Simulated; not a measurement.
# 1T (CdI2-type) ZrS2

Method: r²SCAN+rVV10 (PAW).

Run with plane-wave cutoff 500 eV, 12×12×8 k mesh (along the axes of the cell as run), Fermi–Dirac smearing 0.05 eV, scalar-relativistic PAW data made under PBE.

Cell (relaxed at this level):

```
CELL_PARAMETERS angstrom
      3.67414     0.00000     0.00000
     -1.83707     3.18190     0.00000
      0.00000     0.00000     5.86052
ATOMIC_POSITIONS crystal
  Zr 0.00000 0.00000 0.00000
  S  0.66667 0.33333 0.75387
  S  0.33333 0.66667 0.24613
```

```json
{
  "band_gap": "1.17 eV (on the SCF k mesh)"
}
```

Measured, for comparison: band gap 1.7 eV (temperature not stated, no zero-point or thermal correction, fundamental, indirect, our sources range from 1.68 to 1.78; as tabulated in Rybak et al. (2022), arXiv:2210.12074).

Spin–orbit coupling is not included.

Cost on a shared machine: about 110 core-seconds (a rough figure).

The program is a quantum-chemistry and plane-wave code.
